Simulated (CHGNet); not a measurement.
Spinel CdIn2S4

Level of theory: the machine-learned potential CHGNet 0.3.0 (trained on PBE and PBE+U data).

Cell: relaxed at this level.

For spinel CdIn2S4, the lattice constant a is 11.041 Å and the volume per atom comes out as 24.03 Å³/atom.

Measured, for comparison: lattice constant a 10.838 Å, equilibrium volume per atom 22.73 Å³/atom (temperature not stated, not corrected to a static lattice; as tabulated in Krasnenko and Brik (2014), arXiv:1310.3228). Computed (rounded) less measured: lattice constant a +1.9 %, equilibrium volume per atom +5.7 %.

A machine-learned potential is trained on density-functional data: it inherits that level's misses and adds fitting errors of its own.

Note: the model gives imaginary modes for this phase (in the spectrum interpolated from a supercell); this model's volume lies 6 % above that of the starting cell (a measured, published or database cell).
